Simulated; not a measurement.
# CHSi (doublet): SPW92, PBE, BLYP over a scan of the distance Si1–C2, 6-31G

Aim: run CHSi (doublet) with these functionals over a scan of the distance Si1–C2, and hold them against the top wave-function level at the same points.

Method: 6-31G, all electrons in the functionals; program: unnamed code, Gaussian basis.

Plan: SPW92, PBE, BLYP, at 1.379 Å; 1.517 Å; 1.726 Å; 1.896 Å; 2.088 Å; 2.356 Å; 2.724 Å; 3.157 Å; 3.840 Å; 4.619 Å; 5.809 Å.

33 further runs of the same task are left out: 8 for a known fault of the program, 23 that didn't finish, 2 set aside as unsound or not needed.

### 1 The system

The geometry derives from a PBE0/def2-TZVP stationary point (not a proven minimum). One bond is set to the value named and the two fragments are kept rigid.

3 atoms, charge 0, spin multiplicity 2.

Atoms are counted from 1 here; the program's logs count them from 0.

Bond lengths: Si1–C2 1.726 Å, Si1–H3 1.500 Å. Angles: C2–Si1–H3 180.0°.

No dispersion term is added.

The geometry shown and the zero of energy belong to the point 1.726 Å. The yardstick, FCI, and other wave-function levels (R restricted, U unrestricted, valence and pair active spaces) come from earlier runs.

### 2 SPW92, 1.379 Å

Input file in.yaml:

```yaml
crystal:
  periodic: [false, false, false]
  atoms:
    - {symbol: Si, position_ang: [0.000000, 0.000000, 0.040178]}
    - {symbol: C, position_ang: [0.000000, 0.000000, 1.419178]}
    - {symbol: H, position_ang: [0.000000, 0.000000, -1.459355]}
basis:
  gaussian: {orbitals: 6-31G}
magnetization: {spin_polarized: true, initial_magnetization: 1}
hamiltonian: {xc: {name: SPW92}}
```

Run with:

```sh
> dft run in.yaml --threads 1 --pin off --events-out ev --progress --plain --max-ram 2393MiB
```

The log of the run (excerpt; [...] marks lines left out):

```text
Functional definition: SPW92
  name "SPW92"
  cite "Dirac, Proc. Camb. Phil. Soc. 26, 376 (1930) doi:10.1017/S0305004100016108"
  cite "Slater, Phys. Rev. 81, 385 (1951) doi:10.1103/PhysRev.81.385"
  cite "Perdew & Wang, Phys. Rev. B 45, 13244 (1992) doi:10.1103/PhysRevB.45.13244"
[...]
299 factors; integrals over basis functions are off by at most 1.3e-4 eV
[...]
mean field -8878.41550522 eV, -326.2757518106 hartree, gradient 1.1e-5 eV, S^2 0.776039; 3 other end points of the search recorded, 0 dependent functions left out
reference -8878.41553022 eV, -326.2757527295 hartree; 11, 10 occupied and 13, 14 virtual orbitals, 299 factors
Total energy: -8878.41553022 eV, -326.2757527295 hartree
```

Run time: 0.57 s. Hardware: 1 thread of Arm Neoverse V1, shared host.

From the report: ⟨S²⟩ of the determinant 0.776 (pure doublet: 0.75).

### 3 SPW92, 1.517 Å

Input file in.yaml:

```yaml
crystal:
  periodic: [false, false, false]
  atoms:
    - {symbol: Si, position_ang: [0.000000, 0.000000, 0.005822]}
    - {symbol: C, position_ang: [0.000000, 0.000000, -1.511178]}
    - {symbol: H, position_ang: [0.000000, 0.000000, 1.505355]}
basis:
  gaussian: {orbitals: 6-31G}
magnetization: {spin_polarized: true, initial_magnetization: 1}
hamiltonian: {xc: {name: SPW92}}
```

Launched as before.

The log of the run (excerpt; [...] marks lines left out):

```text
Functional definition: SPW92
  name "SPW92"
  cite "Dirac, Proc. Camb. Phil. Soc. 26, 376 (1930) doi:10.1017/S0305004100016108"
  cite "Slater, Phys. Rev. 81, 385 (1951) doi:10.1103/PhysRev.81.385"
  cite "Perdew & Wang, Phys. Rev. B 45, 13244 (1992) doi:10.1103/PhysRevB.45.13244"
[...]
299 factors; integrals over basis functions are off by at most 1.4e-4 eV
[...]
mean field -8880.24300905 eV, -326.3429113376 hartree, gradient 1.6e-5 eV, S^2 0.790885; 4 other end points of the search recorded, 0 dependent functions left out
reference -8880.24303345 eV, -326.3429122345 hartree; 11, 10 occupied and 13, 14 virtual orbitals, 299 factors
Total energy: -8880.24303345 eV, -326.3429122345 hartree
```

It took 0.75 s on 1 thread of Arm Neoverse V1, shared host.

From the report: ⟨S²⟩ of the determinant 0.791 (pure doublet: 0.75).

### 4 SPW92, 1.726 Å

Input file in.yaml:

```yaml
crystal:
  periodic: [false, false, false]
  atoms:
    - {symbol: Si, position_ang: [0.000000, 0.000000, 0.075579]}
    - {symbol: C, position_ang: [0.000000, 0.000000, -1.650691]}
    - {symbol: H, position_ang: [0.000000, 0.000000, 1.575112]}
basis:
  gaussian: {orbitals: 6-31G}
magnetization: {spin_polarized: true, initial_magnetization: 1}
hamiltonian: {xc: {name: SPW92}}
```

Same command.

The log of the run (excerpt; [...] marks lines left out):

```text
Functional definition: SPW92
  name "SPW92"
  cite "Dirac, Proc. Camb. Phil. Soc. 26, 376 (1930) doi:10.1017/S0305004100016108"
  cite "Slater, Phys. Rev. 81, 385 (1951) doi:10.1103/PhysRev.81.385"
  cite "Perdew & Wang, Phys. Rev. B 45, 13244 (1992) doi:10.1103/PhysRevB.45.13244"
[...]
299 factors; integrals over basis functions are off by at most 1.6e-4 eV
[...]
mean field -8880.96359681 eV, -326.3693924495 hartree, gradient 2.1e-5 eV, S^2 0.751550; 7 other end points of the search recorded, 0 dependent functions left out
reference -8880.96362165 eV, -326.3693933624 hartree; 11, 10 occupied and 13, 14 virtual orbitals, 299 factors
Total energy: -8880.96362165 eV, -326.3693933624 hartree
```

Run time: 0.96 s. Hardware: 1 thread of Arm Neoverse V1, shared host.

From the report: ⟨S²⟩ of the determinant 0.752 (pure doublet: 0.75).

### 5 SPW92, 1.896 Å

Input file in.yaml:

```yaml
crystal:
  periodic: [false, false, false]
  atoms:
    - {symbol: Si, position_ang: [0.000000, 0.000000, 0.132156]}
    - {symbol: C, position_ang: [0.000000, 0.000000, -1.763844]}
    - {symbol: H, position_ang: [0.000000, 0.000000, 1.631689]}
basis:
  gaussian: {orbitals: 6-31G}
magnetization: {spin_polarized: true, initial_magnetization: 1}
hamiltonian: {xc: {name: SPW92}}
```

Launched as before.

The log of the run (excerpt; [...] marks lines left out):

```text
Functional definition: SPW92
  name "SPW92"
  cite "Dirac, Proc. Camb. Phil. Soc. 26, 376 (1930) doi:10.1017/S0305004100016108"
  cite "Slater, Phys. Rev. 81, 385 (1951) doi:10.1103/PhysRev.81.385"
  cite "Perdew & Wang, Phys. Rev. B 45, 13244 (1992) doi:10.1103/PhysRevB.45.13244"
[...]
299 factors; integrals over basis functions are off by at most 1.8e-4 eV
[...]
mean field -8880.89250300 eV, -326.3667798000 hartree, gradient 1.4e-5 eV, S^2 0.753433; 7 other end points of the search recorded, 0 dependent functions left out
reference -8880.89252757 eV, -326.3667807031 hartree; 11, 10 occupied and 13, 14 virtual orbitals, 299 factors
Total energy: -8880.89252757 eV, -326.3667807031 hartree
```

Run time: 0.99 s. Hardware: 1 thread of Arm Neoverse V1, shared host.

From the report: ⟨S²⟩ of the determinant 0.753 (pure doublet: 0.75).

From 1.726 Å: +6.9 kJ/mol.

### 6 SPW92, 2.088 Å

Input file in.yaml:

```yaml
crystal:
  periodic: [false, false, false]
  atoms:
    - {symbol: Si, position_ang: [0.000000, 0.000000, 0.196156]}
    - {symbol: C, position_ang: [0.000000, 0.000000, -1.891844]}
    - {symbol: H, position_ang: [0.000000, 0.000000, 1.695689]}
basis:
  gaussian: {orbitals: 6-31G}
magnetization: {spin_polarized: true, initial_magnetization: 1}
hamiltonian: {xc: {name: SPW92}}
```

Launched as before.

The log of the run (excerpt; [...] marks lines left out):

```text
Functional definition: SPW92
  name "SPW92"
  cite "Dirac, Proc. Camb. Phil. Soc. 26, 376 (1930) doi:10.1017/S0305004100016108"
  cite "Slater, Phys. Rev. 81, 385 (1951) doi:10.1103/PhysRev.81.385"
  cite "Perdew & Wang, Phys. Rev. B 45, 13244 (1992) doi:10.1103/PhysRevB.45.13244"
[...]
299 factors; integrals over basis functions are off by at most 1.9e-4 eV
[...]
mean field -8880.28356840 eV, -326.3444018664 hartree, gradient 4.0e-5 eV, S^2 0.767710; 6 other end points of the search recorded, 0 dependent functions left out
reference -8880.28359310 eV, -326.3444027739 hartree; 11, 10 occupied and 13, 14 virtual orbitals, 299 factors
Total energy: -8880.28359310 eV, -326.3444027739 hartree
```

Wall time 1 s (1 thread of Arm Neoverse V1, shared host).

From the report: ⟨S²⟩ of the determinant 0.768 (pure doublet: 0.75).

From 1.726 Å: +65.6 kJ/mol.

### 7 SPW92, 2.356 Å

Input file in.yaml:

```yaml
crystal:
  periodic: [false, false, false]
  atoms:
    - {symbol: Si, position_ang: [0.000000, 0.000000, 0.285489]}
    - {symbol: C, position_ang: [0.000000, 0.000000, -2.070511]}
    - {symbol: H, position_ang: [0.000000, 0.000000, 1.785022]}
basis:
  gaussian: {orbitals: 6-31G}
magnetization: {spin_polarized: true, initial_magnetization: 1}
hamiltonian: {xc: {name: SPW92}}
```

The command is unchanged.

The log of the run (excerpt; [...] marks lines left out):

```text
Functional definition: SPW92
  name "SPW92"
  cite "Dirac, Proc. Camb. Phil. Soc. 26, 376 (1930) doi:10.1017/S0305004100016108"
  cite "Slater, Phys. Rev. 81, 385 (1951) doi:10.1103/PhysRev.81.385"
  cite "Perdew & Wang, Phys. Rev. B 45, 13244 (1992) doi:10.1103/PhysRevB.45.13244"
[...]
299 factors; integrals over basis functions are off by at most 2.0e-4 eV
[...]
mean field -8879.21922600 eV, -326.3052880045 hartree, gradient 2.1e-5 eV, S^2 1.040418; 10 other end points of the search recorded, 0 dependent functions left out
reference -8879.21925092 eV, -326.3052889202 hartree; 11, 10 occupied and 13, 14 virtual orbitals, 299 factors
Total energy: -8879.21925092 eV, -326.3052889202 hartree
```

It took 1.5 s on 1 thread of Arm Neoverse V1, shared host.

From the report: ⟨S²⟩ of the determinant 1.040 (pure doublet: 0.75).

From 1.726 Å: +168.3 kJ/mol.

### 8 SPW92, 2.724 Å

Input file in.yaml:

```yaml
crystal:
  periodic: [false, false, false]
  atoms:
    - {symbol: Si, position_ang: [0.000000, 0.000000, 0.408156]}
    - {symbol: C, position_ang: [0.000000, 0.000000, -2.315844]}
    - {symbol: H, position_ang: [0.000000, 0.000000, 1.907689]}
basis:
  gaussian: {orbitals: 6-31G}
magnetization: {spin_polarized: true, initial_magnetization: 1}
hamiltonian: {xc: {name: SPW92}}
```

The command is unchanged.

The log of the run (excerpt; [...] marks lines left out):

```text
Functional definition: SPW92
  name "SPW92"
  cite "Dirac, Proc. Camb. Phil. Soc. 26, 376 (1930) doi:10.1017/S0305004100016108"
  cite "Slater, Phys. Rev. 81, 385 (1951) doi:10.1103/PhysRev.81.385"
  cite "Perdew & Wang, Phys. Rev. B 45, 13244 (1992) doi:10.1103/PhysRevB.45.13244"
[...]
299 factors; integrals over basis functions are off by at most 2.0e-4 eV
[...]
mean field -8878.12350425 eV, -326.2650209728 hartree, gradient 1.3e-5 eV, S^2 1.506748; 14 other end points of the search recorded, 0 dependent functions left out
reference -8878.12353005 eV, -326.2650219209 hartree; 11, 10 occupied and 13, 14 virtual orbitals, 299 factors
Total energy: -8878.12353005 eV, -326.2650219209 hartree
```

Wall time 2.2 s (1 thread of Arm Neoverse V1, shared host).

From the report: ⟨S²⟩ of the determinant 1.507 (pure doublet: 0.75). The determinant is far from a pure spin state, so its energy mixes those of several spin states (harmless only where they are near-degenerate, as at dissociation).

From 1.726 Å: +274.0 kJ/mol.

### 9 SPW92, 3.157 Å

Input file in.yaml:

```yaml
crystal:
  periodic: [false, false, false]
  atoms:
    - {symbol: Si, position_ang: [0.000000, 0.000000, 0.552489]}
    - {symbol: C, position_ang: [0.000000, 0.000000, -2.604511]}
    - {symbol: H, position_ang: [0.000000, 0.000000, 2.052022]}
basis:
  gaussian: {orbitals: 6-31G}
magnetization: {spin_polarized: true, initial_magnetization: 1}
hamiltonian: {xc: {name: SPW92}}
```

Same command.

The log of the run (excerpt; [...] marks lines left out):

```text
Functional definition: SPW92
  name "SPW92"
  cite "Dirac, Proc. Camb. Phil. Soc. 26, 376 (1930) doi:10.1017/S0305004100016108"
  cite "Slater, Phys. Rev. 81, 385 (1951) doi:10.1103/PhysRev.81.385"
  cite "Perdew & Wang, Phys. Rev. B 45, 13244 (1992) doi:10.1103/PhysRevB.45.13244"
[...]
299 factors; integrals over basis functions are off by at most 2.0e-4 eV
[...]
mean field -8877.40328690 eV, -326.2385534736 hartree, gradient 3.1e-6 eV, S^2 1.699273; 17 other end points of the search recorded, 0 dependent functions left out
reference -8877.40331330 eV, -326.2385544435 hartree; 11, 10 occupied and 13, 14 virtual orbitals, 299 factors
Total energy: -8877.40331330 eV, -326.2385544435 hartree
```

It took 2.5 s on 1 thread of Arm Neoverse V1, shared host.

From the report: ⟨S²⟩ of the determinant 1.699 (pure doublet: 0.75). The determinant is far from a pure spin state, so its energy mixes those of several spin states (harmless only where they are near-degenerate, as at dissociation).

From 1.726 Å: +343.5 kJ/mol.

### 10 SPW92, 3.840 Å

Input file in.yaml:

```yaml
crystal:
  periodic: [false, false, false]
  atoms:
    - {symbol: Si, position_ang: [0.000000, 0.000000, 0.780156]}
    - {symbol: C, position_ang: [0.000000, 0.000000, -3.059844]}
    - {symbol: H, position_ang: [0.000000, 0.000000, 2.279689]}
basis:
  gaussian: {orbitals: 6-31G}
magnetization: {spin_polarized: true, initial_magnetization: 1}
hamiltonian: {xc: {name: SPW92}}
```

The command is unchanged.

The log of the run (excerpt; [...] marks lines left out):

```text
Functional definition: SPW92
  name "SPW92"
  cite "Dirac, Proc. Camb. Phil. Soc. 26, 376 (1930) doi:10.1017/S0305004100016108"
  cite "Slater, Phys. Rev. 81, 385 (1951) doi:10.1103/PhysRev.81.385"
  cite "Perdew & Wang, Phys. Rev. B 45, 13244 (1992) doi:10.1103/PhysRevB.45.13244"
[...]
299 factors; integrals over basis functions are off by at most 2.0e-4 eV
[...]
mean field -8876.95806852 eV, -326.2221919997 hartree, gradient 8.7e-7 eV, S^2 1.754382; 20 other end points of the search recorded, 0 dependent functions left out
reference -8876.95809623 eV, -326.2221930183 hartree; 11, 10 occupied and 13, 14 virtual orbitals, 299 factors
Total energy: -8876.95809623 eV, -326.2221930183 hartree
```

Run time: 4.5 s. Hardware: 1 thread of Arm Neoverse V1, shared host.

From the report: ⟨S²⟩ of the determinant 1.754 (pure doublet: 0.75). The determinant is far from a pure spin state, so its energy mixes those of several spin states (harmless only where they are near-degenerate, as at dissociation).

From 1.726 Å: +386.5 kJ/mol.

### 11 SPW92, 4.619 Å

Input file in.yaml:

```yaml
crystal:
  periodic: [false, false, false]
  atoms:
    - {symbol: Si, position_ang: [0.000000, 0.000000, 1.039822]}
    - {symbol: C, position_ang: [0.000000, 0.000000, -3.579178]}
    - {symbol: H, position_ang: [0.000000, 0.000000, 2.539355]}
basis:
  gaussian: {orbitals: 6-31G}
magnetization: {spin_polarized: true, initial_magnetization: 1}
hamiltonian: {xc: {name: SPW92}}
```

The command is unchanged.

The log of the run (excerpt; [...] marks lines left out):

```text
Functional definition: SPW92
  name "SPW92"
  cite "Dirac, Proc. Camb. Phil. Soc. 26, 376 (1930) doi:10.1017/S0305004100016108"
  cite "Slater, Phys. Rev. 81, 385 (1951) doi:10.1103/PhysRev.81.385"
  cite "Perdew & Wang, Phys. Rev. B 45, 13244 (1992) doi:10.1103/PhysRevB.45.13244"
[...]
299 factors; integrals over basis functions are off by at most 2.0e-4 eV
[...]
mean field -8876.82550695 eV, -326.2173204521 hartree, gradient 7.4e-6 eV, S^2 1.754967; 18 other end points of the search recorded, 0 dependent functions left out
reference -8876.82553680 eV, -326.2173215490 hartree; 11, 10 occupied and 13, 14 virtual orbitals, 299 factors
Total energy: -8876.82553680 eV, -326.2173215490 hartree
```

Run time: 3 s. Hardware: 1 thread of Arm Neoverse V1, shared host.

From the report: ⟨S²⟩ of the determinant 1.755 (pure doublet: 0.75). The determinant is far from a pure spin state, so its energy mixes those of several spin states (harmless only where they are near-degenerate, as at dissociation).

From 1.726 Å: +399.3 kJ/mol.

### 12 SPW92, 5.809 Å

Input file in.yaml:

```yaml
crystal:
  periodic: [false, false, false]
  atoms:
    - {symbol: Si, position_ang: [0.000000, 0.000000, 1.436489]}
    - {symbol: C, position_ang: [0.000000, 0.000000, -4.372511]}
    - {symbol: H, position_ang: [0.000000, 0.000000, 2.936022]}
basis:
  gaussian: {orbitals: 6-31G}
magnetization: {spin_polarized: true, initial_magnetization: 1}
hamiltonian: {xc: {name: SPW92}}
```

The command is unchanged.

The log of the run (excerpt; [...] marks lines left out):

```text
Functional definition: SPW92
  name "SPW92"
  cite "Dirac, Proc. Camb. Phil. Soc. 26, 376 (1930) doi:10.1017/S0305004100016108"
  cite "Slater, Phys. Rev. 81, 385 (1951) doi:10.1103/PhysRev.81.385"
  cite "Perdew & Wang, Phys. Rev. B 45, 13244 (1992) doi:10.1103/PhysRevB.45.13244"
[...]
299 factors; integrals over basis functions are off by at most 2.0e-4 eV
[...]
mean field -8876.79263006 eV, -326.2161122486 hartree, gradient 4.0e-6 eV, S^2 1.751750; 17 other end points of the search recorded, 0 dependent functions left out
reference -8876.79266209 eV, -326.2161134257 hartree; 11, 10 occupied and 13, 14 virtual orbitals, 299 factors
Total energy: -8876.79266209 eV, -326.2161134257 hartree
```

It took 3.4 s on 1 thread of Arm Neoverse V1, shared host.

From the report: ⟨S²⟩ of the determinant 1.752 (pure doublet: 0.75). The determinant is far from a pure spin state, so its energy mixes those of several spin states (harmless only where they are near-degenerate, as at dissociation).

From 1.726 Å: +402.4 kJ/mol.

(Continued in part 2 of 3.)
